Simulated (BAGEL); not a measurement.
# C2H2Cl2 (cis-1,2-Dichloroethene) at HF/3-21G (density fitting with cc-pvqz-jkfit)

What is the vertical singlet–triplet gap of C2H2Cl2 (cis-1,2-Dichloroethene) at HF/3-21G (density fitting with cc-pvqz-jkfit)? 

The results are computed with BAGEL 1.2.2.

2 further runs of the same task are left out: 2 set aside as unsound or not needed.

**Experimental background.**

NIST CCCBDB quotes, for the gas: dipole moment 1.9 D.

The results are compared with them further down.

### 1 The molecule

C2H2Cl2 has 6 atoms, charge 0, and is taken as a singlet. As SMILES, `Cl/C=C\Cl`. Geometry: relaxed at PBE0-D4/def2-TZVP.

Bond lengths: Cl1–C2 1.705 Å, C2–C3 1.324 Å, C3–Cl4 1.705 Å, C2–H5 1.082 Å, C3–H6 1.082 Å. Angles: Cl1–C2–C3 124.9°, C2–C3–Cl4 124.9°, Cl1–C2–H5 114.8°, C3–C2–H5 120.4°, C2–C3–H6 120.4°, Cl4–C3–H6 114.8°.

### 2 A single-point energy at HF/3-21G (density fitting with cc-pvqz-jkfit)

hf.json

```json
{ "bagel" : [

{
  "title" : "molecule",
  "basis" : "3-21g",
  "df_basis" : "cc-pvqz-jkfit",
  "angstrom" : true,
  "geometry" : [
    { "atom" : "Cl", "xyz" : [       0.715370,      -1.874620,      -0.448160 ] },
    { "atom" : "C", "xyz" : [       0.641760,      -0.223420,      -0.028920 ] },
    { "atom" : "C", "xyz" : [      -0.475600,       0.475660,       0.100770 ] },
    { "atom" : "Cl", "xyz" : [      -2.046720,      -0.146510,      -0.127570 ] },
    { "atom" : "H", "xyz" : [       1.602850,       0.246110,       0.133560 ] },
    { "atom" : "H", "xyz" : [      -0.437660,       1.522780,       0.370320 ] }
  ]
},

{
  "title" : "hf"
},

{
  "title" : "print",
  "file" : "orbitals.molden",
  "orbitals" : true
}

]}
```

Started as:

```
$ BAGEL_NUM_THREADS=1 BAGEL hf.json > hf.out
```

Output:

```text
* using 1 threads per process

  ===============================================================
  ===============================================================

  *** Geometry ***

  { "atom" : "Cl", "xyz" : [      1.351853,     -3.542518,     -0.846900 ] },
  { "atom" : "C", "xyz" : [      1.212751,     -0.422203,     -0.054651 ] },
  { "atom" : "C", "xyz" : [     -0.898754,      0.898867,      0.190428 ] },
  { "atom" : "Cl", "xyz" : [     -3.867740,     -0.276864,     -0.241072 ] },
  { "atom" : "H", "xyz" : [      3.028948,      0.465080,      0.252392 ] },
  { "atom" : "H", "xyz" : [     -0.827058,      2.877637,      0.699803 ] },

  Number of auxiliary basis functions:      610

  Since a DF basis is specified, we compute 2- and 3-index integrals:
    o Being stored without compression. Storage requirement is 0.011 GB

  Number of basis functions:       48
  Number of electrons      :       48

    * METHOD: MOLECULE                             0.33

  *** RHF ***

  === Nuclear Repulsion ===
   186.1164050353

      * DIIS with orbital gradients will be used.

  === RHF iteration (3-21g) ===
      0       -990.96694271          0.01074106           0.07
      1       -991.00575299          0.00397786           0.06
      2       -991.01002030          0.00155002           0.06
      3       -991.01082072          0.00022128           0.06
      4       -991.01085302          0.00005670           0.06
      5       -991.01085553          0.00001526           0.06
      6       -991.01085567          0.00000259           0.06
      7       -991.01085567          0.00000037           0.06
      8       -991.01085567          0.00000012           0.06
      9       -991.01085567          0.00000004           0.06
     10       -991.01085567          0.00000001           0.06
    * SCF iteration converged.

    * Permanent dipole moment:
           (   -0.563756,    -0.855833,    -0.243791) a.u.

    * METHOD: HF                                   0.82

    * METHOD: PRINT                                0.00

  ===============================================================
```

Wall time 1.3 s (1 thread of Arm Neoverse V2, shared host).

### 3 The triplet, same level

calc.json

```json
{ "bagel" : [

{
  "title" : "molecule",
  "basis" : "3-21g",
  "df_basis" : "cc-pvqz-jkfit",
  "angstrom" : true,
  "geometry" : [
    { "atom" : "Cl", "xyz" : [    0.715370,   -1.874620,   -0.448160 ] },
    { "atom" : "C", "xyz" : [    0.641760,   -0.223420,   -0.028920 ] },
    { "atom" : "C", "xyz" : [   -0.475600,    0.475660,    0.100770 ] },
    { "atom" : "Cl", "xyz" : [   -2.046720,   -0.146510,   -0.127570 ] },
    { "atom" : "H", "xyz" : [    1.602850,    0.246110,    0.133560 ] },
    { "atom" : "H", "xyz" : [   -0.437660,    1.522780,    0.370320 ] }
  ]
},
{
  "title" : "uhf",
  "nopen" : 2
},
{
  "title" : "print",
  "file" : "orbitals.molden",
  "orbitals" : true
}

]}
```

Started as:

```
$ BAGEL_NUM_THREADS=1 BAGEL calc.json > calc.out
```

Output:

```text
* using 1 threads per process

  ===============================================================
  ===============================================================

  *** Geometry ***

  { "atom" : "Cl", "xyz" : [      1.351853,     -3.542518,     -0.846900 ] },
  { "atom" : "C", "xyz" : [      1.212751,     -0.422203,     -0.054651 ] },
  { "atom" : "C", "xyz" : [     -0.898754,      0.898867,      0.190428 ] },
  { "atom" : "Cl", "xyz" : [     -3.867740,     -0.276864,     -0.241072 ] },
  { "atom" : "H", "xyz" : [      3.028948,      0.465080,      0.252392 ] },
  { "atom" : "H", "xyz" : [     -0.827058,      2.877637,      0.699803 ] },

  Number of auxiliary basis functions:      610

  Since a DF basis is specified, we compute 2- and 3-index integrals:
    o Being stored without compression. Storage requirement is 0.011 GB

  Number of basis functions:       48
  Number of electrons      :       48

    * METHOD: MOLECULE                             0.32

  *** Open-shell HF ***

  === Nuclear Repulsion ===
   186.1164050353

      * DIIS with orbital gradients will be used.

  === UHF iteration (3-21g) ===
      0       -990.83095826          0.01957557           0.13
      1       -990.87364818          0.00661579           0.13
      2       -990.88107339          0.00317657           0.13
      3       -990.88337859          0.00171697           0.13
      4       -990.88471991          0.00064503           0.13
      5       -990.88501622          0.00008434           0.13
      6       -990.88502917          0.00001443           0.13
      7       -990.88503209          0.00000541           0.13
      8       -990.88503363          0.00000266           0.13
      9       -990.88503419          0.00000113           0.13
     10       -990.88503428          0.00000029           0.13
     11       -990.88503428          0.00000006           0.13
     12       -990.88503428          0.00000002           0.13
     13       -990.88503428          0.00000001           0.13
    * SCF iteration converged.

    * S^2 (UHF) is 2.0265

    * Permanent dipole moment:
           (   -0.537331,    -0.815718,    -0.232364) a.u.

    * METHOD: UHF                                  1.90

    * METHOD: PRINT                                0.00

  ===============================================================
```

It took 2.4 s on 1 thread of Arm Neoverse V2, shared host.

### 4 Summary of results

Level: HF/3-21G (density fitting with cc-pvqz-jkfit).

| quantity | value |
| --- | --- |
| singlet: total energy | -991.01086 Eh |
| singlet: dipole moment | 2.68 D |
| singlet: HOMO energy | -10.20 eV |
| singlet: LUMO energy | 3.74 eV |
| singlet: HOMO–LUMO gap | 13.94 eV |
| triplet: total energy | -990.88503 Eh |
| triplet: dipole moment | 2.55 D |
| triplet: ⟨S²⟩ | 2.026 |
| vertical energy of the triplet above the singlet | 3.424 eV |

**Reading.** At this shape the triplet lies 3.42 eV (330 kJ/mol) above the singlet. At HF/3-21G: The measured dipole moment is 1.90 D (NIST CCCBDB); the computed value is 0.78 D (41 %) too high.
